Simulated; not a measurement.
**C4H8: a spread of methods and bases**

Aim: run C4H8 under a spread of inputs, and see what each costs and gives.

Program: an electronic-structure code, Gaussian basis. Level of theory: the settings change from run to run. These are calculated values, not measurements.

## Step 1: The geometry

The geometry comes from an earlier relaxation with PBE0-D4 in a triple-zeta def2 set; it is a stationary point, not always the lowest conformer.

SMILES `C/C=C/C`, 12 atoms, charge 0, spin multiplicity 1.

Atoms are counted from 1 here; the program's logs count them from 0.

Bond lengths: C1–C2 1.490 Å, C1–H5 1.095 Å, C1–H6 1.095 Å, C1–H7 1.092 Å, C2–C3 1.327 Å, C2–H8 1.090 Å, C3–C4 1.490 Å, C3–H9 1.090 Å, C4–H10 1.095 Å, C4–H11 1.095 Å, C4–H12 1.092 Å. Angles: C2–C1–H5 111.2°, C2–C1–H6 111.2°, C2–C1–H7 111.4°, H5–C1–H6 106.6°, H5–C1–H7 108.1°, H6–C1–H7 108.1°, C1–C2–C3 125.1°, C1–C2–H8 116.4°, C3–C2–H8 118.4°, C2–C3–C4 125.1°, C2–C3–H9 118.4°, C4–C3–H9 116.4°, C3–C4–H10 111.2°, C3–C4–H11 111.2°, C3–C4–H12 111.4°, H10–C4–H11 106.6°, H10–C4–H12 108.1°, H11–C4–H12 108.1°.

As a file:

```
atom    x (Å)    y (Å)    z (Å)
  C1  -1.6339   0.8478   0.6206
  C2  -0.4158   0.4821  -0.1559
  C3   0.4286  -0.4913   0.1616
  C4   1.6467  -0.8570  -0.6149
  H5  -2.5370   0.7562   0.0084
  H6  -1.5907   1.8879   0.9597
  H7  -1.7528   0.2093   1.4985
  H8  -0.2171   1.0697  -1.0520
  H9   0.2298  -1.0789   1.0577
 H10   2.5497  -0.7659  -0.0025
 H11   1.6032  -1.8969  -0.9546
 H12   1.7660  -0.2181  -1.4924
```

## Step 2: HSE06/def2-TZVP

Set apart from the defaults: D3(BJ) dispersion, the search for lower states set to light.

Input file in.yaml:

```yaml
crystal:
  periodic: [false, false, false]
  atoms:
    - {symbol: C, position_ang: [-1.633880, 0.847798, 0.620608]}
    - {symbol: C, position_ang: [-0.415840, 0.482131, -0.155933]}
    - {symbol: C, position_ang: [0.428628, -0.491332, 0.161586]}
    - {symbol: C, position_ang: [1.646684, -0.856977, -0.614939]}
    - {symbol: H, position_ang: [-2.536951, 0.756213, 0.008406]}
    - {symbol: H, position_ang: [-1.590675, 1.887903, 0.959742]}
    - {symbol: H, position_ang: [-1.752812, 0.209347, 1.498455]}
    - {symbol: H, position_ang: [-0.217072, 1.069664, -1.052044]}
    - {symbol: H, position_ang: [0.229841, -1.078871, 1.057690]}
    - {symbol: H, position_ang: [2.549673, -0.765939, -0.002544]}
    - {symbol: H, position_ang: [1.603246, -1.896912, -0.954583]}
    - {symbol: H, position_ang: [1.765957, -0.218122, -1.492445]}
basis:
  gaussian: {orbitals: def2-TZVP}
hamiltonian: {xc: {name: HSE06}, dispersion: d3bj}
scf: {lower_state_search: light}
output: {forces: true}
```

Run with:

```bash
> dft run in.yaml --threads 4 --pin off --events-out ev --progress --plain --max-ram 10444MiB
```

Standard output:

```text
Functional definition: HSE06
  name "HSE06"
  cite "Heyd, Scuseria & Ernzerhof, J. Chem. Phys. 118, 8207 (2003) doi:10.1063/1.1564060"
  cite "Krukau, Vydrov, Izmaylov & Scuseria, J. Chem. Phys. 125, 224106 (2006) doi:10.1063/1.2404663"
  cite "Heyd & Scuseria, J. Chem. Phys. 120, 7274 (2004) doi:10.1063/1.1668634"
  cite "Ernzerhof & Perdew, J. Chem. Phys. 109, 3313 (1998) doi:10.1063/1.476928"
  cite "Perdew, Burke & Ernzerhof, Phys. Rev. Lett. 77, 3865 (1996) doi:10.1103/PhysRevLett.77.3865"
  parent pbe
  parameter a = 0.25
  parameter omega = 0.11/bohr
  # The whole range is PBE's own exchange, as in plane waves. The composition of these papers is wPBEh.
  exchange = pbe_x - a*pbe_x_sr(omega) + a*exact_x_sr(omega)
  correlation = pbe_c
1072 factors; their error is unknown
90 factors; integrals over basis functions are off by at most 4.0e-7 eV
mean field evaluation 1: about -4263.4173 eV, gradient 6.7e1 eV
mean field evaluation 2: about -4258.5252 eV, gradient 7.7e1 eV
mean field evaluation 4: about -4274.0756 eV, gradient 3.3e0 eV
mean field evaluation 8: about -4274.0797 eV, gradient 5.4e-2 eV
mean field -4274.07969201 eV, -157.0695316060 hartree, gradient 5.1e-5 eV, S^2 0.000000; 0 other end points of the search recorded, 0 dependent functions left out
the calculation of the forces begins
reference -4274.07973525 eV, -157.0695331951 hartree; 16, 16 occupied and 156, 156 virtual orbitals, 1072 factors
Total energy: -4274.19979659 eV, -157.0739453681 hartree
Atom 0 at    -1.633880     0.847798     0.620608 Å, force    -0.000281     0.000144     0.000010 eV/Å
Atom 1 at    -0.415840     0.482131    -0.155933 Å, force    -0.015346     0.013754    -0.000927 eV/Å
Atom 2 at     0.428628    -0.491332     0.161586 Å, force     0.015322    -0.013649     0.000983 eV/Å
Atom 3 at     1.646684    -0.856977    -0.614939 Å, force     0.000255    -0.000262    -0.000020 eV/Å
Atom 4 at    -2.536951     0.756213     0.008406 Å, force    -0.004551     0.000548    -0.002292 eV/Å
Atom 5 at    -1.590675     1.887903     0.959742 Å, force    -0.000922     0.005132     0.001327 eV/Å
Atom 6 at    -1.752812     0.209347     1.498455 Å, force    -0.000470    -0.001817     0.002270 eV/Å
Atom 7 at    -0.217072     1.069664    -1.052044 Å, force     0.000060     0.002292    -0.002791 eV/Å
Atom 8 at     0.229841    -1.078871     1.057690 Å, force     0.000012    -0.002291     0.002761 eV/Å
Atom 9 at     2.549673    -0.765939    -0.002544 Å, force     0.004644    -0.000536     0.002368 eV/Å
Atom 10 at     1.603246    -1.896912    -0.954583 Å, force     0.000947    -0.005005    -0.001287 eV/Å
Atom 11 at     1.765957    -0.218122    -1.492445 Å, force     0.000328     0.001689    -0.002401 eV/Å
Dipole moment:    -0.000003    -0.000001    -0.000003 e Å
```

Wall time 2.1 s (4 threads of Arm Neoverse V1, shared host).

Largest force 0.021 eV/Å, dipole 0.00 D.

## Step 3: HSE06/cc-pVDZ

This run has a grid of angular degree 47, D4 dispersion.

in.yaml, as its differences from that of step 2:

```diff
@@ -16,5 +16,4 @@
 basis:
-  gaussian: {orbitals: def2-TZVP}
-hamiltonian: {xc: {name: HSE06}, dispersion: d3bj}
-scf: {lower_state_search: light}
+  gaussian: {orbitals: cc-pVDZ, final_grid: {core_spheres: 20, valence_spheres: 16, degree: 47}}
+hamiltonian: {xc: {name: HSE06}, dispersion: d4}
 output: {forces: true}
```

Launched as before.

Standard output:

```text
Functional definition: HSE06
  name "HSE06"
  cite "Heyd, Scuseria & Ernzerhof, J. Chem. Phys. 118, 8207 (2003) doi:10.1063/1.1564060"
  cite "Krukau, Vydrov, Izmaylov & Scuseria, J. Chem. Phys. 125, 224106 (2006) doi:10.1063/1.2404663"
  cite "Heyd & Scuseria, J. Chem. Phys. 120, 7274 (2004) doi:10.1063/1.1668634"
  cite "Ernzerhof & Perdew, J. Chem. Phys. 109, 3313 (1998) doi:10.1063/1.476928"
  cite "Perdew, Burke & Ernzerhof, Phys. Rev. Lett. 77, 3865 (1996) doi:10.1103/PhysRevLett.77.3865"
  parent pbe
  parameter a = 0.25
  parameter omega = 0.11/bohr
  # The whole range is PBE's own exchange, as in plane waves. The composition of these papers is wPBEh.
  exchange = pbe_x - a*pbe_x_sr(omega) + a*exact_x_sr(omega)
  correlation = pbe_c
868 factors; integrals over basis functions are off by at most 1.1e-3 eV
90 factors; integrals over basis functions are off by at most 3.9e-7 eV
mean field evaluation 1: about -4265.1326 eV, gradient 5.4e1 eV
mean field evaluation 2: about -4263.2339 eV, gradient 6.0e1 eV
mean field evaluation 4: about -4272.7447 eV, gradient 1.3e0 eV
mean field evaluation 8: about -4272.7423 eV, gradient 3.2e-3 eV
mean field -4272.74231633 eV, -157.0203839563 hartree, gradient 9.8e-6 eV, S^2 0.000000; 0 other end points of the search recorded, 0 dependent functions left out
the calculation of the forces begins
reference -4272.74235076 eV, -157.0203852217 hartree; 16, 16 occupied and 80, 80 virtual orbitals, 868 factors
Total energy: -4272.87972030 eV, -157.0254334592 hartree
Atom 0 at    -1.633880     0.847798     0.620608 Å, force     0.167134    -0.054083    -0.102027 eV/Å
Atom 1 at    -0.415840     0.482131    -0.155933 Å, force    -0.309113     0.210651     0.057124 eV/Å
Atom 2 at     0.428628    -0.491332     0.161586 Å, force     0.309092    -0.210542    -0.057065 eV/Å
Atom 3 at     1.646684    -0.856977    -0.614939 Å, force    -0.167158     0.053962     0.102014 eV/Å
Atom 4 at    -2.536951     0.756213     0.008406 Å, force    -0.245278    -0.016589    -0.155639 eV/Å
Atom 5 at    -1.590675     1.887903     0.959742 Å, force    -0.000216     0.276745     0.090712 eV/Å
Atom 6 at    -1.752812     0.209347     1.498455 Å, force    -0.045070    -0.164788     0.240509 eV/Å
Atom 7 at    -0.217072     1.069664    -1.052044 Å, force     0.053280     0.166871    -0.251371 eV/Å
Atom 8 at     0.229841    -1.078871     1.057690 Å, force    -0.053216    -0.166877     0.251335 eV/Å
Atom 9 at     2.549673    -0.765939    -0.002544 Å, force     0.245354     0.016462     0.155762 eV/Å
Atom 10 at     1.603246    -1.896912    -0.954583 Å, force     0.000178    -0.276573    -0.090800 eV/Å
Atom 11 at     1.765957    -0.218122    -1.492445 Å, force     0.045013     0.164761    -0.240557 eV/Å
Dipole moment:    -0.000004    -0.000004    -0.000004 e Å
```

It took 1.6 s on 4 threads of Arm Neoverse V1, shared host.

Largest force 0.378 eV/Å, dipole 0.00 D.

## Step 4: r2SCANh/6-31G

Set apart from the defaults: atoms shaken by 0.03 Å, D3(BJ) with three-body dispersion.

Input file in.yaml:

```yaml
crystal:
  periodic: [false, false, false]
  atoms:
    - {symbol: C, position_ang: [-1.633156, 0.817679, 0.645101]}
    - {symbol: C, position_ang: [-0.346886, 0.490013, -0.152177]}
    - {symbol: C, position_ang: [0.440904, -0.477287, 0.150229]}
    - {symbol: C, position_ang: [1.643642, -0.872072, -0.629185]}
    - {symbol: H, position_ang: [-2.471097, 0.718327, -0.020293]}
    - {symbol: H, position_ang: [-1.610784, 1.892354, 0.996560]}
    - {symbol: H, position_ang: [-1.730454, 0.196130, 1.560140]}
    - {symbol: H, position_ang: [-0.200427, 0.986689, -1.071946]}
    - {symbol: H, position_ang: [0.205368, -1.043970, 1.063223]}
    - {symbol: H, position_ang: [2.554575, -0.765299, -0.024271]}
    - {symbol: H, position_ang: [1.594060, -1.889584, -0.984030]}
    - {symbol: H, position_ang: [1.836881, -0.274044, -1.455094]}
basis:
  gaussian: {orbitals: 6-31G}
hamiltonian: {xc: {name: r2SCANh}, dispersion: d3bjatm}
output: {forces: true}
```

Same command.

Standard output:

```text
Functional definition: r2SCANh
  name "r2SCANh"
  cite "Bursch, Neugebauer, Ehlert & Grimme, J. Chem. Phys. 156, 134105 (2022) doi:10.1063/5.0086040"
  cite "Furness, Kaplan, Ning, Perdew & Sun, J. Phys. Chem. Lett. 11, 8208 (2020) doi:10.1021/acs.jpclett.0c02405"
  cite "Furness, Kaplan, Ning, Perdew & Sun, J. Phys. Chem. Lett. 11, 9248 (2020) doi:10.1021/acs.jpclett.0c03077"
  parent r2scan
  parameter a = 0.1
  parameter k0 = 0.174
  parameter k1 = 0.065
  parameter a1 = 4.9479
  exchange = (1 - a)*r2scan_x(k0 = k0, k1 = k1, a1 = a1) + a*exact_x
  correlation = r2scan_c
764 factors; integrals over basis functions are off by at most 2.0e-4 eV
mean field evaluation 1: about -4267.5939 eV, gradient 4.9e1 eV
mean field evaluation 2: about -4267.0158 eV, gradient 5.0e1 eV
mean field evaluation 4: about -4273.8196 eV, gradient 9.0e-1 eV
mean field evaluation 8: about -4273.8066 eV, gradient 2.3e-2 eV
mean field -4273.80658306 eV, -157.0594950373 hartree, gradient 2.7e-5 eV, S^2 0.000000; 0 other end points of the search recorded, 0 dependent functions left out
the calculation of the forces begins
reference -4273.80658946 eV, -157.0594952726 hartree; 16, 16 occupied and 36, 36 virtual orbitals, 764 factors
Total energy: -4273.86334279 eV, -157.0615809190 hartree
Atom 0 at    -1.633156     0.817679     0.645101 Å, force     1.749883     1.103682     0.330528 eV/Å
Atom 1 at    -0.346886     0.490013    -0.152177 Å, force    -3.682467     1.919730     0.636007 eV/Å
Atom 2 at     0.440904    -0.477287     0.150229 Å, force     1.980795    -2.755224     1.389201 eV/Å
Atom 3 at     1.643642    -0.872072    -0.629185 Å, force     0.485515    -0.793350     1.732734 eV/Å
Atom 4 at    -2.471097     0.718327    -0.020293 Å, force    -0.770010    -0.188422    -0.141546 eV/Å
Atom 5 at    -1.610784     1.892354     0.996560 Å, force    -0.060202    -0.904856    -0.362651 eV/Å
Atom 6 at    -1.730454     0.196130     1.560140 Å, force    -0.019359     0.116275    -0.679646 eV/Å
Atom 7 at    -0.200427     0.986689    -1.071946 Å, force     0.077839     1.036830    -0.978780 eV/Å
Atom 8 at     0.205368    -1.043970     1.063223 Å, force     0.369654    -0.032229    -0.253791 eV/Å
Atom 9 at     2.554575    -0.765299    -0.024271 Å, force    -0.054060    -0.321407     0.196205 eV/Å
Atom 10 at     1.594060    -1.889584    -0.984030 Å, force    -0.012028    -0.642797    -0.005336 eV/Å
Atom 11 at     1.836881    -0.274044    -1.455094 Å, force    -0.065559     1.461768    -1.862925 eV/Å
Dipole moment:     0.007644    -0.012681    -0.036125 e Å
```

Run time: 1.3 s. Hardware: 4 threads of Arm Neoverse V1, shared host.

Largest force 4.201 eV/Å, dipole 0.19 D.

## Step 5: RPBE/aug-cc-pVDZ

This run has multiplicity 3, D4 dispersion, high accuracy.

Input file in.yaml:

```yaml
crystal:
  periodic: [false, false, false]
  atoms:
    - {symbol: C, position_ang: [-1.633880, 0.847798, 0.620608]}
    - {symbol: C, position_ang: [-0.415840, 0.482131, -0.155933]}
    - {symbol: C, position_ang: [0.428628, -0.491332, 0.161586]}
    - {symbol: C, position_ang: [1.646684, -0.856977, -0.614939]}
    - {symbol: H, position_ang: [-2.536951, 0.756213, 0.008406]}
    - {symbol: H, position_ang: [-1.590675, 1.887903, 0.959742]}
    - {symbol: H, position_ang: [-1.752812, 0.209347, 1.498455]}
    - {symbol: H, position_ang: [-0.217072, 1.069664, -1.052044]}
    - {symbol: H, position_ang: [0.229841, -1.078871, 1.057690]}
    - {symbol: H, position_ang: [2.549673, -0.765939, -0.002544]}
    - {symbol: H, position_ang: [1.603246, -1.896912, -0.954583]}
    - {symbol: H, position_ang: [1.765957, -0.218122, -1.492445]}
basis:
  gaussian: {orbitals: aug-cc-pVDZ}
magnetization: {spin_polarized: true, initial_magnetization: 2}
hamiltonian: {xc: {name: RPBE}, dispersion: d4}
accuracy: high
output: {forces: true}
```

Same command.

Standard output:

```text
Functional definition: RPBE
  name "RPBE"
  cite "Hammer, Hansen & Nørskov, Phys. Rev. B 59, 7413 (1999) doi:10.1103/PhysRevB.59.7413"
  cite "Perdew, Burke & Ernzerhof, Phys. Rev. Lett. 77, 3865 (1996) doi:10.1103/PhysRevLett.77.3865"
  parameter kappa = 0.804
  parameter beta = 0.06672455060314922
  exchange = rpbe_x(kappa = kappa, mu = beta*pi^2/3)
  correlation = pbe_c(beta = beta)
3207 factors; integrals over basis functions are off by at most 2.8e-9 eV
mean field evaluation 1: about -4258.1478 eV, gradient 5.5e1 eV
mean field evaluation 2: about -4212.2632 eV, gradient 1.0e2 eV
mean field evaluation 4: about -4273.9706 eV, gradient 1.1e1 eV
mean field evaluation 8: about -4274.6059 eV, gradient 4.7e-2 eV
mean field evaluation 16: about -4274.6059 eV, gradient 4.0e-6 eV
mean field evaluation 32: about -4274.4676 eV, gradient 1.8e0 eV
mean field -4274.60590106 eV, -157.0888694321 hartree, gradient 3.2e-8 eV, S^2 2.006582; 6 other end points of the search recorded, 0 dependent functions left out
the calculation of the forces begins
reference -4274.60590914 eV, -157.0888697289 hartree; 17, 15 occupied and 147, 149 virtual orbitals, 3207 factors
Total energy: -4275.35850633 eV, -157.1165271657 hartree
Atom 0 at    -1.633880     0.847798     0.620608 Å, force     0.754039    -0.404267    -0.268648 eV/Å
Atom 1 at    -0.415840     0.482131    -0.155933 Å, force    -6.270553     7.464585    -2.638409 eV/Å
Atom 2 at     0.428628    -0.491332     0.161586 Å, force     6.270579    -7.464423     2.638507 eV/Å
Atom 3 at     1.646684    -0.856977    -0.614939 Å, force    -0.753653     0.404644     0.269051 eV/Å
Atom 4 at    -2.536951     0.756213     0.008406 Å, force    -0.621624     0.020591    -0.291180 eV/Å
Atom 5 at    -1.590675     1.887903     0.959742 Å, force    -0.104530     0.639225     0.228389 eV/Å
Atom 6 at    -1.752812     0.209347     1.498455 Å, force    -0.075911    -0.275246     0.402611 eV/Å
Atom 7 at    -0.217072     1.069664    -1.052044 Å, force    -0.047293     0.310144    -0.321797 eV/Å
Atom 8 at     0.229841    -1.078871     1.057690 Å, force     0.047273    -0.310252     0.321683 eV/Å
Atom 9 at     2.549673    -0.765939    -0.002544 Å, force     0.621402    -0.021160     0.291372 eV/Å
Atom 10 at     1.603246    -1.896912    -0.954583 Å, force     0.104350    -0.639139    -0.228988 eV/Å
Atom 11 at     1.765957    -0.218122    -1.492445 Å, force     0.075922     0.275297    -0.402592 eV/Å
Dipole moment:     0.000004     0.000004     0.000003 e Å
```

Run time: 14 s. Hardware: 4 threads of Arm Neoverse V1, shared host; peak memory 0.87 GiB.

Largest force 10.100 eV/Å, dipole 0.00 D, ⟨S²⟩ 2.007.

## Step 6: PBE0-DH/def2-SVP

Set apart from the defaults: charge +1, multiplicity 2.

in.yaml, as its differences from that of step 5:

```diff
@@ -16,6 +16,6 @@
 basis:
-  gaussian: {orbitals: aug-cc-pVDZ}
-magnetization: {spin_polarized: true, initial_magnetization: 2}
-hamiltonian: {xc: {name: RPBE}, dispersion: d4}
-accuracy: high
+  gaussian: {orbitals: def2-SVP}
+total_charge: 1
+magnetization: {spin_polarized: true, initial_magnetization: 1}
+hamiltonian: {xc: {name: PBE0-DH}}
 output: {forces: true}
```

The command is unchanged.

Standard output:

```text
Functional definition: PBE0-DH
  name "PBE0-DH"
  cite "Brémond & Adamo, J. Chem. Phys. 135, 024106 (2011) doi:10.1063/1.3604569"
  cite "Perdew, Burke & Ernzerhof, Phys. Rev. Lett. 77, 3865 (1996) doi:10.1103/PhysRevLett.77.3865"
  parameter a = 1/2
  parameter c = 1/8
  exchange = (1 - a)*pbe_x + a*exact_x
  correlation = (1 - c)*pbe_c + c*(mp2_os + mp2_ss)
1000 factors; integrals over basis functions are off by at most 1.4e-3 eV
mean field evaluation 1: about -4252.4956 eV, gradient 3.3e1 eV
mean field evaluation 2: about -4252.4930 eV, gradient 3.3e1 eV
mean field evaluation 4: about -4258.2622 eV, gradient 1.0e0 eV
mean field evaluation 8: about -4258.2814 eV, gradient 8.8e-2 eV
mean field evaluation 16: about -4258.2815 eV, gradient 1.3e-5 eV
mean field -4258.28151459 eV, -156.4889592943 hartree, gradient 4.1e-6 eV, S^2 0.753088; 0 other end points of the search recorded, 0 dependent functions left out
4 core orbitals not correlated: weight in the atoms' cores, before any rotation towards them, 1.000 or more for the frozen orbitals, at most 0.000 for the correlated occupied ones
reference -4258.28153018 eV, -156.4889598674 hartree; 12, 11 occupied and 80, 81 virtual orbitals, 1000 factors
second order -17.28275373 eV of doubles, -0.00000000 eV of singles
the calculation of the forces begins
Total energy: -4260.44187440 eV, -156.5683510530 hartree
Atom 0 at    -1.633880     0.847798     0.620608 Å, force     1.128293    -0.977893     0.041818 eV/Å
Atom 1 at    -0.415840     0.482131    -0.155933 Å, force    -4.061064     3.933033    -0.637330 eV/Å
Atom 2 at     0.428628    -0.491332     0.161586 Å, force     4.060891    -3.933094     0.637237 eV/Å
Atom 3 at     1.646684    -0.856977    -0.614939 Å, force    -1.127473     0.978776    -0.040981 eV/Å
Atom 4 at    -2.536951     0.756213     0.008406 Å, force    -0.133942     0.150754    -0.364644 eV/Å
Atom 5 at    -1.590675     1.887903     0.959742 Å, force     0.052076     0.373547    -0.177686 eV/Å
Atom 6 at    -1.752812     0.209347     1.498455 Å, force    -0.023243    -0.054456     0.087303 eV/Å
Atom 7 at    -0.217072     1.069664    -1.052044 Å, force     0.052962     0.114038    -0.188415 eV/Å
Atom 8 at     0.229841    -1.078871     1.057690 Å, force    -0.052979    -0.114151     0.188295 eV/Å
Atom 9 at     2.549673    -0.765939    -0.002544 Å, force     0.133824    -0.151164     0.364591 eV/Å
Atom 10 at     1.603246    -1.896912    -0.954583 Å, force    -0.052331    -0.373587     0.177362 eV/Å
Atom 11 at     1.765957    -0.218122    -1.492445 Å, force     0.022988     0.054196    -0.087549 eV/Å
Dipole moment:    -0.000025    -0.000030    -0.000026 e Å
```

Wall time 4.4 s (4 threads of Arm Neoverse V1, shared host).

Largest force 5.689 eV/Å, ⟨S²⟩ 0.753.

## Step 7: rPW86-PBE/ANO-RCC-VTZP

Set apart from the defaults: density fitting with cc-pVTZ-jkfit.

in.yaml, as its differences from that of step 6:

```diff
@@ -16,6 +16,3 @@
 basis:
-  gaussian: {orbitals: def2-SVP}
-total_charge: 1
-magnetization: {spin_polarized: true, initial_magnetization: 1}
-hamiltonian: {xc: {name: PBE0-DH}}
-output: {forces: true}
+  gaussian: {orbitals: ANO-RCC-VTZP, fitting: {mean_field: cc-pVTZ-jkfit}}
+hamiltonian: {xc: {name: rPW86-PBE}}
```

Launched as before.

Standard output:

```text
Functional definition: rPW86-PBE
  name "rPW86-PBE"
  cite "Murray, Lee & Langreth, J. Chem. Theory Comput. 5, 2754 (2009) doi:10.1021/ct900365q"
  cite "Perdew, Burke & Ernzerhof, Phys. Rev. Lett. 77, 3865 (1996) doi:10.1103/PhysRevLett.77.3865"
  parent pbe
  exchange = rpw86_x
  correlation = pbe_c
556 factors; integrals over basis functions are off by at most 4.0e-1 eV
mean field evaluation 1: about -4275.5280 eV, gradient 8.2e1 eV
mean field evaluation 2: about -4249.5625 eV, gradient 1.2e2 eV
mean field evaluation 4: about -4291.6892 eV, gradient 9.6e0 eV
mean field evaluation 8: about -4291.8933 eV, gradient 2.2e-2 eV
mean field -4291.89329082 eV, -157.7241692881 hartree, gradient 4.4e-5 eV, S^2 0.000000; 0 other end points of the search recorded, 0 dependent functions left out
reference -4291.89342882 eV, -157.7241743591 hartree; 16, 16 occupied and 216, 216 virtual orbitals, 556 factors
Total energy: -4291.89342882 eV, -157.7241743591 hartree
Relativity: scalar
```

Wall time 6 s (4 threads of Arm Neoverse V1, shared host).

[end of part 1 of 2]
